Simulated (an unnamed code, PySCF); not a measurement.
Species: SiH2, charge 0, singlet. SiH2 (SMILES [SiH2]).
B3LYP-D3(BJ)/def2-TZVP minimum from the unnamed code:
```
Si
H 1 1.5232
H 1 1.5232 2 91.51
```
Charge 0, spin multiplicity 1.

Total energies in hartree (unnamed code). UHF or UKS for unpaired electrons; spin-orbit terms are left out. Cores are frozen in correlated methods. No relativity. For partners of very few electrons the exact lower level stands in for a higher one. The restricted determinant of H2Si ([SiH2], singlet) is unstable towards broken spin symmetry in at least one set run.

```csv
species,HF/cc-pV(T+d)Z,CCSD(T)/cc-pV(T+d)Z,HF/cc-pV(Q+d)Z,CCSD(T)/cc-pV(Q+d)Z,CCSD(T)/cc-pV(5+d)Z,CCSDT(Q)/cc-pV(5+d)Z
1: SiH2 (SMILES [SiH2]),-290.03171,-290.17226,-290.03456,-290.18089,-290.18322,-290.18412
2: Si (triplet),-288.85649,-288.93344,-288.85845,-288.93781,-288.93909,-288.93984
3: H (doublet),-0.49981,-0.49981,-0.49995,-0.49995,-0.49999,-0.49999
```

Problem. Work out the enthalpy of formation at 298 K (by atomisation, with ideal-gas terms from PySCF's Hessian at B3LYP-D3(BJ)/def2-TZVP and the atoms' measured values of the G2/97 table; no spin-orbit terms) in kJ/mol: take Hartree-Fock from cc-pV(Q+d)Z, extrapolate the CCSD(T) correlation energy as X^-3 (X = 3, 4), and add CCSDT(Q) - CCSD(T) in cc-pV(5+d)Z. The further terms named in the bracket sum to +0.34541 hartree. 1 hartree = 2625.5 kJ/mol.

Solution. 
Species 1: correlation (64·(-0.14633) - 27·(-0.14055))/37 = -0.15055; step -0.00090; E1 = -290.03456 + (-0.15055) + (-0.00090) = -290.18601
Species 2: correlation (64·(-0.07936) - 27·(-0.07695))/37 = -0.08112; step -0.00075; E2 = -288.85845 + (-0.08112) + (-0.00075) = -288.94032
Species 3: correlation (64·(0.00000) - 27·(0.00000))/37 = 0.00000; step +0.00000; E3 = -0.49995 + (0.00000) + (+0.00000) = -0.49995
+1·E1 -1·E2 -2·E3 +0.34541 = 0.09962 hartree = 261.5 kJ/mol. Measured: 65.2 kcal/mol, 272.8 kJ/mol (G2/97 table in ASE (Curtiss et al.)); atomic spin-orbit terms, which the calculations lack, would raise the computed values. The composite differs from it by -11.3 kJ/mol; core, relativistic and spin-orbit terms are not in it. Part of the gap may also come from the measured values themselves: that of SiH2, or that of the gaseous Si atom, which enters the computed result in full and is hard to measure.
